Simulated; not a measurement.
The molecule LiH, closed-shell singlet (the spin of the measured ground state).

The constants come from a fifth-degree fit in 1/R (seven points, main isotopes). Runs in def2 and cc sets follow the lowest solution found near the PBE0 minimum. The singlet is held restricted.

Correlated levels freeze the inner cores; with def2 sets outer-core shells near the valence are correlated too. CBS(a, b) extrapolates the correlation energy as X⁻³ and adds the Hartree–Fock energy of set b.

The values were computed with an electronic-structure code (Gaussian orbitals). Each number belongs to the level named beside it.

Quantity: ω_e, from seven points a level.

Costs are ratios of core time to PBE/def2-TZVPP (roughly 2.9 s), for whole runs (searches for the state included, and forces where a run took them) on one shared machine, so rough; each error counts from the measured 1405.5 cm⁻¹ [Irikura, J. Phys. Chem. Ref. Data 36, 389 (2007)].

A star marks coupled-cluster runs past 200 virtual orbitals, where the program's memory plan changes under this machine's limit, so their costs aren't comparable with smaller runs.

```json
[
 {"level": "PBE/def2-TZVPP", "basis functions": "33", "cost": "×1", "error (cm⁻¹)": "-28"},
 {"level": "PBE0/def2-TZVPP", "basis functions": "33", "cost": "×1", "error (cm⁻¹)": "2"},
 {"level": "CCSD(T)/def2-TZVPP", "basis functions": "33", "cost": "×1", "error (cm⁻¹)": "7"},
 {"level": "CAM-B3LYP/def2-TZVPP", "basis functions": "33", "cost": "×1", "error (cm⁻¹)": "32"},
 {"level": "r2SCAN/def2-TZVPP", "basis functions": "33", "cost": "×2", "error (cm⁻¹)": "-10"},
 {"level": "B97M-V/def2-TZVPP", "basis functions": "33", "cost": "×2", "error (cm⁻¹)": "-15"},
 {"level": "CCSD(T)/def2-QZVPP", "basis functions": "65", "cost": "×3", "error (cm⁻¹)": "-3"},
 {"level": "wB97X-V/def2-TZVPP", "basis functions": "33", "cost": "×3", "error (cm⁻¹)": "20"},
 {"level": "CCSD(T)/aug-cc-pVTZ", "basis functions": "69", "cost": "×3", "error (cm⁻¹)": "-19"},
 {"level": "CCSD(T)/aug-cc-pVQZ", "basis functions": "126", "cost": "×10", "error (cm⁻¹)": "-16"},
 {"level": "CCSD(T)/aug-cc-pV5Z", "basis functions": "207", "cost": "×60*", "error (cm⁻¹)": "-15"},
 {"level": "CCSD(T)/CBS(aug-cc-pVQZ, aug-cc-pV5Z)", "basis functions": "-", "cost": "×70*", "error (cm⁻¹)": "-14"}
]
```

What the step from CCSD(T)/aug-cc-pVTZ to CCSD(T)/aug-cc-pVQZ costs and buys: 69 to 126 functions, cost ×5 (rough); the error goes from -19 to -16 cm⁻¹.

The program is an electronic-structure code.
